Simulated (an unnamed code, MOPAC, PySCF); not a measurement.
**Rock-salt LiF, lattice constant a**

Reference value: 3.972 Å (measured, static lattice: zero-point anharmonic expansion removed, our sources range from 3.964 to 3.974; as tabulated in Mejia-Rodriguez and Trickey (2018), arXiv:1807.09216).

```json
[
 {"level (code)": "PM3 semi-empirical Hartree-Fock (MOPAC)", "value (Å)": "4.964"},
 {"level (code)": "PBE (unnamed code)", "value (Å)": "4.068"},
 {"level (code)": "rVV10 (unnamed code)", "value (Å)": "4.031"},
 {"level (code)": "Hartree–Fock (unnamed code)", "value (Å)": "(withheld)"},
 {"level (code)": "MP2 (PySCF)", "value (Å)": "4.047 ± 0.02"}
]
```

Problem. Fill in the missing entries.

Solution. 
- Hartree–Fock (unnamed code), value (Å): 3.994

Errors against the reference: PM3 semi-empirical Hartree-Fock (MOPAC) +25 %, PBE +2.42 %, rVV10 +1.49 %, Hartree–Fock +0.55 %, MP2 +1.89 %.

Closest of the ranked levels: Hartree–Fock (+0.55 %). Among them PM3 semi-empirical Hartree-Fock (MOPAC) (+25 %) misses by most. Of the ranked levels only Hartree–Fock lands within 1 %. All 5 levels lie above the reference.

A ± on a computed value is a rough bar: the spread of its extrapolation, a floor set from checks against published values, or a statistical error. MP2: the Li 1s shell was left out of the correlation, which can shift the lattice constant and isn't covered by the bar, so the miss isn't that of MP2 with all electrons correlated. PM3 semi-empirical Hartree-Fock (MOPAC): the cell moved over 20 % in volume from its start. PM3 semi-empirical Hartree-Fock (MOPAC): the method was fitted mainly to molecules. PM3 semi-empirical Hartree-Fock (MOPAC): the run uses a supercell at the zone centre in place of a k mesh. Cutoffs and k meshes differ between the levels. The unnamed code's density-functional and Hartree–Fock values are scalar-relativistic unless marked +SOC, with PAW data made under PBE.

Differences are worked out from the printed values.
